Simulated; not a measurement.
System: chalcopyrite AgGaSe2. Method: r²SCAN-D4 (PAW).

Numerical settings: plane-wave cutoff 560 eV, 8×8×8 k mesh, Fermi–Dirac smearing 0.01 eV, no spin polarisation, scalar-relativistic PAW data made under PBE.

Properties against volume:

Shape and atoms are relaxed at each volume.

| V (Å³/atom) | P (GPa) | direct gap at Γ (eV) | c (Å) | a (Å) |
|---|---|---|---|---|
| 23.553 | 2.68 | 1.001 | 10.706 | 5.933 |
| 24.044 | 1.27 | 0.936 | 10.833 | 5.959 |
| 24.535 | 0.00 | 0.878 | 10.930 | 5.993 |
| 25.025 | -1.13 | 0.825 | 11.021 | 6.028 |
| 25.516 | -2.14 | 0.773 | 11.115 | 6.061 |

A straight line through the gaps at Γ against ln V gives a volume deformation potential dE_g(Γ)/d ln V of -2.8 eV: the gap at Γ widens under compression.

Measured, for comparison: band gap 1.83 eV (temperature not stated, not corrected to a static lattice, direct or pseudo-direct at Γ; as tabulated in Ghosh et al. (2024), arXiv:2401.16805).

Note: the bulk modulus comes from volumes at which shape and atoms were relaxed.

Spin–orbit coupling is not included.

The program is a first-principles code.
